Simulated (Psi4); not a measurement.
**C2H2O (ethenone) at B3LYP/6-31G(d) (spherical functions)**

Aim: the vertical ionisation energy of C2H2O (ethenone) at B3LYP/6-31G* (spherical functions), from 2 runs. 

The calculation is run with Psi4 1.11.

6 further runs of the same task are left out: 5 that didn't finish, 1 set aside as unsound or not needed.

**What was measured.**

NIST CCCBDB quotes, for the gas: dipole moment 1.42 D.

The runs below are set against these values where they give the same quantity.

### Step 1. Starting point

C2H2O has 5 atoms, charge 0, and is taken as a singlet. SMILES: `C=C=O`. The coordinates come from a PBE0-D4/def2-TZVP relaxation.

Bond lengths: C1–C2 1.307 Å, C2–O3 1.156 Å, C1–H4 1.080 Å, C1–H5 1.080 Å. Angles: C1–C2–O3 180.0°, C2–C1–H4 119.5°, C2–C1–H5 119.5°, H4–C1–H5 121.1°.

### Step 2. The energy at B3LYP/6-31G(d) (spherical functions)

Input file c2h2o.xyz:

```xyz
5
C2H2O
C     -0.361800     0.279000    -0.270700
C      0.535300    -0.429800     0.362500
O      1.329000    -1.057000     0.922700
H     -1.204100    -0.217300    -0.729100
H     -0.248500     1.351400    -0.326800
```

Input file c2h2o.py:

```python
import psi4

psi4.set_memory('1600 MB')
psi4.set_num_threads(1)
psi4.core.set_output_file('run.log', False)

with open('c2h2o.xyz') as f:
    atoms = ''.join(f.readlines()[2:])
molecule = psi4.geometry('0 1\n' + atoms + 'symmetry c1\nno_reorient\nno_com')

options = {'basis': '6-31G*', 'puream': True, 'e_convergence': 1e-09, 'd_convergence': 1e-08, 'scf_type': 'pk', 'dft_radial_points': 99, 'dft_spherical_points': 590}
psi4.set_options(options)

energy_value, wavefunction = psi4.energy('b3lyp', molecule=molecule, return_wfn=True)
psi4.oeprop(wavefunction, 'MAYER_INDICES', 'QUADRUPOLE', 'MULLIKEN_CHARGES')
print(f'total energy {energy_value:.8f} hartree = {energy_value * 27.211386:.5f} eV')
```

The run is started by

```bash
$ python c2h2o.py
```

run.log:

```text
[...]
  Running in c1 symmetry.
[...]
  Nuclear repulsion =   58.789494011643441
[...]
  Multiplicity = 1
[...]
  Nalpha       = 11
  Nbeta        = 11
[...]
    Number of basis functions: 46
[...]
   @RKS iter   1:  -152.42395846605183   -2.68576e-01   1.30758e-02 ADIIS/DIIS
[...]
   @RKS iter  10:  -152.59503893797483   -2.81375e-12   4.53566e-09 DIIS
[...]
    Orbital Energies [Eh]
    ---------------------
    Doubly Occupied:
       1A    -19.212678     2A    -10.308073     3A    -10.184826
       4A     -1.121048     5A     -0.775211     6A     -0.536854
       7A     -0.486083     8A     -0.485584     9A     -0.449649
      10A     -0.405766    11A     -0.239057
[...]
  @RKS Final Energy:  -152.59503893797483
   => Energetics <=
    Nuclear Repulsion Energy =             58.7894940116434412
    One-Electron Energy =                -322.6480817572750084
    Two-Electron Energy =                 127.5547169832114349
    DFT Exchange-Correlation Energy =     -16.2911681755547235
    Empirical Dispersion Energy =           0.0000000000000000
    VV10 Nonlocal Energy =                  0.0000000000000000
    Total Energy =                       -152.5950389379748344
[...]
 Multipole Moments:
 ------------------------------------------------------------------------------------
     Multipole            Electronic (a.u.)      Nuclear  (a.u.)        Total (a.u.)
 ------------------------------------------------------------------------------------
 L = 1.  Multiply by 2.5417464519 to convert [e a0] to [Debye]
 Dipole X            :        -19.6911422           19.3137569           -0.3773854
 Dipole Y            :         15.8444357          -15.5462099            0.2982258
 Dipole Z            :        -13.2610378           12.9947017           -0.2663361
 Magnitude           :                                                    0.5498120
 L = 2.  Multiply by 1.3450342976 to convert [e a0^2] to [Debye ang]
 Quadrupole XX       :        -78.1959347           64.8012889          -13.3946458
 Quadrupole XY       :         48.9283204          -47.4890229            1.4392975
[...]
  Mulliken Charges: (a.u.)
   Center  Symbol    Alpha    Beta     Spin     Total
       1     C     3.25575  3.25575  0.00000 -0.51150
       2     C     2.79174  2.79174  0.00000  0.41652
       3     O     4.14884  4.14884  0.00000 -0.29769
       4     H     0.40183  0.40183  0.00000  0.19634
       5     H     0.40184  0.40184  0.00000  0.19633
   Total alpha = 11.00000, Total beta = 11.00000, Total charge = -0.00000
  Mayer Bond Indices:
[...]
```

On the terminal:

```text
total energy -152.59503894 hartree = -4152.32251 eV
```

Run time: 10 s. Hardware: 1 thread of Intel Xeon Platinum 8259CL at 2.50GHz (Skylake/Cascade Lake), shared host; peak memory 0.57 GiB.

### Step 3. The doublet cation: energy and forces at UB3LYP/6-31G(d) (spherical functions)

Input file job.inp:

```
memory 1600 mb

molecule {
  1 2
  C     -0.361800     0.279000    -0.270700
  C      0.535300    -0.429800     0.362500
  O      1.329000    -1.057000     0.922700
  H     -1.204100    -0.217300    -0.729100
  H     -0.248500     1.351400    -0.326800
  units angstrom
  symmetry c1
  no_reorient
  no_com
}

set {
  reference uks
  puream true
  e_convergence 1e-09
  d_convergence 1e-08
  scf_type pk
  dft_radial_points 99
  dft_spherical_points 590
  maxiter 100
}

result, w = gradient('b3lyp/6-31G*', return_wfn=True)
print_variables()
```

The run is started by

```bash
$ psi4 -i job.inp -o job.out -n 1
```

job.out:

```text
[...]
  Running in c1 symmetry.
[...]
  Nuclear repulsion =   58.789494011643441
[...]
  Multiplicity = 2
[...]
  Nalpha       = 11
  Nbeta        = 10
[...]
    Number of basis functions: 46
[...]
   @UKS iter   1:  -152.18851542442235   -3.31331e-02   7.67646e-03 ADIIS/DIIS
[...]
   @UKS iter  13:  -152.24319452368280   -5.40012e-13   2.17095e-09 DIIS
[...]
   @S^2 Observed:                7.587700382E-01
[...]
    Orbital Energies [Eh]
    ---------------------
    Alpha Occupied:
       1A    -19.566183     2A    -10.644590     3A    -10.551441
       4A     -1.452345     5A     -1.132913     6A     -0.854786
       7A     -0.807415     8A     -0.804044     9A     -0.784639
      10A     -0.719234    11A     -0.599992
    Alpha Virtual:
      12A     -0.338396    13A     -0.263088    14A     -0.156300
      15A     -0.081029    16A     -0.055282    17A      0.037499
      18A      0.209850    19A      0.245825    20A      0.260468
      21A      0.319783    22A      0.343415    23A      0.493039
      24A      0.513895    25A      0.570662    26A      0.634413
[...]
  @UKS Final Energy:  -152.24319452368280
   => Energetics <=
    Nuclear Repulsion Energy =             58.7894940116434412
    One-Electron Energy =                -315.4713420748547605
    Two-Electron Energy =                 120.4368842530064967
    DFT Exchange-Correlation Energy =     -15.9982307134779962
    Empirical Dispersion Energy =           0.0000000000000000
    VV10 Nonlocal Energy =                  0.0000000000000000
    Total Energy =                       -152.2431945236828028
[...]
 Multipole Moments:
 ------------------------------------------------------------------------------------
     Multipole            Electronic (a.u.)      Nuclear  (a.u.)        Total (a.u.)
 ------------------------------------------------------------------------------------
 L = 1.  Multiply by 2.5417464519 to convert [e a0] to [Debye]
 Dipole X            :        -19.3646501           19.3137569           -0.0508932
 Dipole Y            :         15.5735118          -15.5462099            0.0273019
 Dipole Z            :        -13.0595756           12.9947017           -0.0648739
 Magnitude           :                                                    0.0868570
[...]
  -Total Gradient:
     Atom            X                  Y                   Z
    ------   -----------------  -----------------  -----------------
       1        0.042494519988    -0.033627384184     0.029996544296
       2       -0.075456780087     0.059639279008    -0.053258364292
       3        0.024262795650    -0.019179227941     0.017124614764
       4        0.008307945494     0.003071486895     0.004736141602
       5        0.000391173053    -0.009903878369     0.001400819642
[...]
```

Run time: 23 s. Hardware: 1 thread of Intel Xeon Platinum 8259CL at 2.50GHz (Skylake/Cascade Lake), shared host; peak memory 0.57 GiB.

### Step 4. What came out

At B3LYP/6-31G* (spherical functions):

| quantity | value |
| --- | --- |
| singlet C2H2O: total energy | -152.59504 Eh |
| singlet C2H2O: dipole moment | 1.40 D |
| singlet C2H2O: HOMO energy | -6.51 eV |
| singlet C2H2O: LUMO energy | -0.84 eV |
| singlet C2H2O: HOMO–LUMO gap | 5.67 eV |
| doublet cation: total energy | -152.24319 Eh |
| doublet cation: HOMO energy (highest over α and β) | -16.33 eV |
| doublet cation: LUMO energy (lowest over α and β) | -12.63 eV |
| doublet cation: ⟨S²⟩ | 0.759 |
| doublet cation: largest force on an atom | 5.653 eV/Å |
| vertical ionisation energy (to the doublet cation) | 9.574 eV |

In words: The vertical ionisation energy comes to 9.57 eV (924 kJ/mol). −ε(HOMO) before ionisation, 6.51 eV, is 3.07 eV below this ionisation energy. At B3LYP/6-31G*: The measured dipole moment is 1.42 D (NIST CCCBDB); the computed value is 0.02 D (1.6 %) too low.
